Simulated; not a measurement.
Relaxed-ion elastic tensor of InAs (zinc blende, F-43m) in GPa (Voigt order), the unnamed program at the PBEsol level (PAW); density 5.59 g/cm³, 28.19 Å³ per atom.

```csv
,1,2,3,4,5,6
1,78.7,44.1,44.1,0.0,0.0,0.0
2,44.1,78.7,44.1,0.0,0.0,0.0
3,44.1,44.1,78.7,0.0,0.0,0.0
4,0.0,0.0,0.0,35.6,0.0,0.0
5,0.0,0.0,0.0,0.0,35.6,0.0
6,0.0,0.0,0.0,0.0,0.0,35.6
```

**Question.** Is the crystal mechanically stable?

**Answer.** Yes: the smallest eigenvalue of C is 34.6 GPa.

**Question.** Work out the Voigt, Reuss and Hill averages.

**Answer.** K_V = 55.6, K_R = 55.6, K_H = 55.6; G_V = 28.3, G_R = 25.0, G_H = 26.6 GPa.

**Question.** Give Young's modulus, Poisson's ratio, Pugh's ratio and the universal anisotropy index.

**Answer.** E = 9KG/(3K + G) = 68.9 GPa; ν = 0.29; K/G = 2.09 (ductile by the Pugh limit of 1.75); A_U = 5G_V/G_R + K_V/K_R − 6 = 0.65.

**Question.** Estimate the sound speeds and the Debye temperature.

**Answer.** v_l = √((K + 4G/3)/ρ) = 4040 m/s, v_t = √(G/ρ) = 2180 m/s, mean 2440 m/s; Θ = (h/k)(3n/4πV)^(1/3) v_m = 238 K.

**Question.** Give the Zener ratio and Young's modulus along [100], [110] and [111].

**Answer.** A = 2C44/(C11 − C12) = 2.06; 1/E = S11 − 2(S11 − S12 − S44/2)Γ with Γ = 0, 1/4, 1/3 gives 47.0, 72.2, 88.0 GPa.

**Question.** Solve the Christoffel equation for the three sound speeds along [100], [110], [111].

**Answer.** Eigenvalues of C_ijkl n_j n_l equal ρv². In km/s, slowest first: [100] 2.52, 2.52, 3.75; [110] 1.76, 2.52, 4.17; [111] 2.05, 2.05, 4.30.

The cell was relaxed with PBEsol under the symmetry of its start. The measured gap is 0.44 eV (E0, Γ; static lattice; as given in arXiv:2302.06325), which this level misses. As this level gives no gap, shear constants depend on the k-mesh and smearing (Fermi–Dirac, 0.1 eV here).

Potentials: the later of the program's two PAW sets.
